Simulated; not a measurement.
# AlBHS+ (quintet): one geometry, many settings

Aim: run AlBHS+ (quintet) at one geometry under a spread of methods and options, and see what each costs and gives.

Computed with an electronic-structure code, Gaussian basis. Level: the settings change from run to run.

17 further runs of the same task are left out: 5 that didn't finish, 12 set aside as unsound or not needed. Runs told in other sessions of the task aren't counted.

## (1) The geometry

The geometry is a PBE0/def2-TZVP stationary point (not a proven minimum) of the parent state, kept for this charge and spin.

4 atoms, charge 1, spin multiplicity 5.

Atoms are counted from 1 here; the program's logs count them from 0.

Bond lengths: Al1–S2 2.322 Å, Al1–B3 2.086 Å, S2–B3 1.759 Å, B3–H4 1.184 Å. Angles: S2–Al1–B3 46.7°, Al1–S2–B3 59.6°, Al1–B3–S2 73.8°, Al1–B3–H4 142.4°, S2–B3–H4 143.8°.

Coordinates:

```xyz
4
charge 1, multiplicity 5
Al    0.0000    0.1820    1.3064
S     0.0000    0.3386   -1.0104
B     0.0000   -1.2347   -0.2243
H     0.0000   -2.4023   -0.4225
```

## (2) HF (UHF)/6-31G

in.yaml reads:

```yaml
crystal:
  periodic: [false, false, false]
  atoms:
    - {symbol: Al, position_ang: [0.000000, 0.182013, 1.306388]}
    - {symbol: S, position_ang: [0.000000, 0.338637, -1.010374]}
    - {symbol: B, position_ang: [0.000000, -1.234666, -0.224295]}
    - {symbol: H, position_ang: [0.000000, -2.402343, -0.422520]}
basis:
  gaussian: {orbitals: 6-31G, fitting: {mean_field: def2-universal-jkfit}}
total_charge: 1
magnetization: {spin_polarized: true, initial_magnetization: 4}
hamiltonian: {xc: hf}
output: {orbitals: {seedname: orbitals}}
```

Run with:

```bash
$ dft run in.yaml --threads 1 --pin off --events-out ev --progress --plain --max-ram 2393MiB
```

The log of the run:

```text
Functional definition: HF
  name "HF"
  cite "Fock, Z. Phys. 61, 126 (1930) doi:10.1007/BF01340294"
  parent pbe
  exchange = exact_x
  correlation = 0
349 factors; integrals over basis functions are off by at most 4.4e-2 eV
mean field evaluation 1: about -18072.0869 eV, gradient 1.2e1 eV
mean field evaluation 2: about -18073.6003 eV, gradient 4.5e0 eV
mean field evaluation 4: about -18073.9018 eV, gradient 7.2e-1 eV
mean field evaluation 8: about -18073.9453 eV, gradient 4.7e-3 eV
mean field evaluation 16: about -18073.9407 eV, gradient 2.0e-1 eV
mean field evaluation 32: about -18072.1780 eV, gradient 6.7e0 eV
mean field -18073.94526935 eV, -664.2052376884 hartree, gradient 2.6e-5 eV, S^2 6.015163; 1 other end points of the search recorded, 0 dependent functions left out
reference -18073.94526935 eV, -664.2052376884 hartree; 19, 15 occupied and 18, 22 virtual orbitals, 349 factors
Total energy: -18073.94526935 eV, -664.2052376884 hartree
```

Run time: 0.51 s. Hardware: 1 thread of Intel Xeon at 2.60GHz, shared host.

From the report: ⟨S²⟩ of the determinant 6.015 (pure quintet: 6.00).

## (3) BCCD on UHF/def2-SVP

in.yaml, as its differences from that of step 2:

```diff
@@ -8,6 +8,5 @@
 basis:
-  gaussian: {orbitals: 6-31G, fitting: {mean_field: def2-universal-jkfit}}
+  gaussian: {orbitals: def2-SVP}
 total_charge: 1
 magnetization: {spin_polarized: true, initial_magnetization: 4}
-hamiltonian: {xc: hf}
-output: {orbitals: {seedname: orbitals}}
+correlation: {method: bccd, electrons: outside_noble_gas}
```

Launched as before.

The log of the run, shortened:

```text
Functional definition: HF
  name "HF"
  cite "Fock, Z. Phys. 61, 126 (1930) doi:10.1007/BF01340294"
  parent pbe
[...]
514 factors; integrals over basis functions are off by at most 1.1e-3 eV
[...]
mean field -18070.67056146 eV, -664.0848943931 hartree, gradient 2.6e-6 eV, S^2 6.019623; 9 other end points of the search recorded, 0 dependent functions left out
determinant -18070.67056146 eV, -664.0848943931 hartree, with singles and doubles -18076.91991839 eV, -664.3145540244 hartree
determinant -18069.16640490 eV, -664.0296176592 hartree, with singles and doubles -18075.44439229 eV, -664.2603294404 hartree
determinant -18068.29199063 eV, -663.9974835274 hartree, with singles and doubles -18074.73120867 eV, -664.2341204256 hartree
determinant -18068.03861770 eV, -663.9881722441 hartree, with singles and doubles -18074.05306280 eV, -664.2091990247 hartree
determinant -18067.81874359 eV, -663.9800920195 hartree, with singles and doubles -18074.22792860 eV, -664.2156252243 hartree
11 core orbitals not correlated: weight in the atoms' cores, before any rotation towards them, 1.000 or more for the frozen orbitals, at most 0.000 for the correlated occupied ones
reference -18070.67056146 eV, -664.0848943931 hartree; 8, 4 occupied and 36, 40 virtual orbitals, 514 factors
second order -5.31985938 eV of doubles, -0.00000000 eV of singles
cycle   1  -6.24057704 eV  change    8.8e-3 eV  update   9.3e-3
[...]
cycle   9  -6.23947385 eV  change    4.3e-6 eV  update   1.3e-5
Total energy: -18076.91003531 eV, -664.3141908278 hartree
```

It took 5.5 s on 1 thread of Intel Xeon at 2.60GHz, shared host.

From the report: ⟨S²⟩ of the determinant 6.020 (pure quintet: 6.00); correlation -6.2395 eV; largest double amplitude 0.05.

## (4) CCSD(T) on UHF/cc-pVDZ

in.yaml, as its differences from that of step 3:

```diff
@@ -8,5 +8,6 @@
 basis:
-  gaussian: {orbitals: def2-SVP}
+  gaussian: {orbitals: cc-pVDZ}
 total_charge: 1
 magnetization: {spin_polarized: true, initial_magnetization: 4}
-correlation: {method: bccd, electrons: outside_noble_gas}
+correlation: {method: ccsd_t, electrons: outside_noble_gas}
+scf: {lower_state_search: light}
```

The command is unchanged.

The log of the run, shortened:

```text
Functional definition: HF
  name "HF"
  cite "Fock, Z. Phys. 61, 126 (1930) doi:10.1007/BF01340294"
  parent pbe
[...]
549 factors; integrals over basis functions are off by at most 1.1e-3 eV
[...]
mean field -18076.98479348 eV, -664.3169381400 hartree, gradient 2.5e-6 eV, S^2 6.019312; 10 other end points of the search recorded, 0 dependent functions left out
determinant -18076.98479348 eV, -664.3169381400 hartree, with singles and doubles -18083.21575597 eV, -664.5459217881 hartree
determinant -18075.49107025 eV, -664.2620448237 hartree, with singles and doubles -18081.76372203 eV, -664.4925605249 hartree
determinant -18074.54088506 eV, -664.2271261620 hartree, with singles and doubles -18080.99481431 eV, -664.4643036875 hartree
determinant -18074.31386556 eV, -664.2187833494 hartree, with singles and doubles -18080.33311507 eV, -664.4399866888 hartree
determinant -18074.09440163 eV, -664.2107181985 hartree, with singles and doubles -18080.51207036 eV, -664.4465631744 hartree
determinant -18073.57856122 eV, -664.1917614134 hartree, with singles and doubles -18079.60766308 eV, -664.4133268200 hartree
11 core orbitals not correlated: weight in the atoms' cores, before any rotation towards them, 1.000 or more for the frozen orbitals, at most 0.000 for the correlated occupied ones
reference -18076.98479348 eV, -664.3169381400 hartree; 8, 4 occupied and 36, 40 virtual orbitals, 549 factors
second order -5.28565107 eV of doubles, -0.00000000 eV of singles
cycle   1  -6.23126030 eV  change   -3.0e-4 eV  update   1.1e-3
[...]
cycle   8  -6.23176375 eV  change    7.6e-6 eV  update   5.0e-6
perturbative correction -0.22756469 eV, -0.0083628481 hartree
Total energy: -18083.44412192 eV, -664.5543140820 hartree
```

Run time: 6 s. Hardware: 1 thread of Intel Xeon at 2.60GHz, shared host.

From the report: ⟨S²⟩ of the determinant 6.019 (pure quintet: 6.00); correlation -6.4593 eV; T1 0.023; largest double amplitude 0.05.

## (5) CCSDT(Q)/STO-3G

in.yaml, as its differences from that of step 4:

```diff
@@ -8,6 +8,7 @@
 basis:
-  gaussian: {orbitals: cc-pVDZ}
+  gaussian: {orbitals: STO-3G}
 total_charge: 1
 magnetization: {spin_polarized: true, initial_magnetization: 4}
-correlation: {method: ccsd_t, electrons: outside_noble_gas}
-scf: {lower_state_search: light}
+hamiltonian: {xc: {name: r2SCAN}}
+correlation: {method: ccsdt_q, electrons: outside_noble_gas}
+scf: {lower_state_search: full}
```

Launched as before.

The log of the run, shortened:

```text
Functional definition: r2SCAN
  name "r2SCAN"
  cite "Furness, Kaplan, Ning, Perdew & Sun, J. Phys. Chem. Lett. 11, 8208 (2020) doi:10.1021/acs.jpclett.0c02405"
  cite "Furness, Kaplan, Ning, Perdew & Sun, J. Phys. Chem. Lett. 11, 9248 (2020) doi:10.1021/acs.jpclett.0c03077"
  parent r2scan
[...]
426 factors; integrals over basis functions are off by at most 3.5e-8 eV
[...]
mean field -17904.27453015 eV, -657.9699530300 hartree, gradient 1.9e-6 eV, S^2 6.008590; 6 other end points of the search recorded, 0 dependent functions left out
11 core orbitals not correlated: weight in the atoms' cores, before any rotation towards them, 0.999 or more for the frozen orbitals, at most 0.000 for the correlated occupied ones
reference -17872.60809711 eV, -656.8062330798 hartree; 8, 4 occupied and 5, 9 virtual orbitals, 426 factors
second order -1.80448112 eV of doubles, -0.13232433 eV of singles
cycle   1  -2.23756814 eV  change   -3.0e-1 eV  update   8.0e-2
[...]
cycle  17  -2.61255072 eV  change    1.4e-6 eV  update   9.9e-7
perturbative correction -0.00179122 eV, -0.0000658262 hartree
Total energy: -17875.22243905 eV, -656.9023083742 hartree
```

Run time: 7 s. Hardware: 1 thread of Intel Xeon at 2.60GHz, shared host.

From the report: ⟨S²⟩ of the determinant 6.009 (pure quintet: 6.00); correlation -2.6143 eV; T1 0.021; largest double amplitude 0.08. The orbitals are Kohn-Sham ones, so correlation energy and T1 don't compare with those on Hartree-Fock orbitals.

## (6) The runs in one table

Where basis and cores are those of an earlier UCCSDT(Q)/cc-pVDZ run (-18083.5023 eV), and the records show the same count of frozen orbitals and kind of state, the miss against it is given; a blank cell means that this couldn't be shown.

| level | correlated | functions | energy (eV) | from UCCSDT(Q) (meV) | time |
| --- | --- | --- | --- | --- | --- |
| HF (UHF)/6-31G |  | 37 | -18073.9453 |  | 0.51 s |
| BCCD on UHF/def2-SVP | outside noble gas | 55 | -18076.9100 |  | 5.5 s |
| CCSD(T) on UHF/cc-pVDZ | outside noble gas | 55 | -18083.4441 | 58.1 | 6 s |
| CCSDT(Q)/STO-3G (on r2SCAN orbitals) | outside noble gas | 24 | -17875.2224 |  | 7 s |

## (7) Outcome

| quantity | value |
| --- | --- |
| runs | 4 |
| quickest | HF (UHF)/6-31G, 0.51 s |
| slowest | CCSDT(Q)/STO-3G (on r2SCAN orbitals), 7 s |

What this shows: Total energies in different bases, with other cores or another treatment of relativity can't be set against each other. CCSDT(Q)/STO-3G (on r2SCAN orbitals) took 14 times as long as HF (UHF)/6-31G; the jobs differ in more than the method.
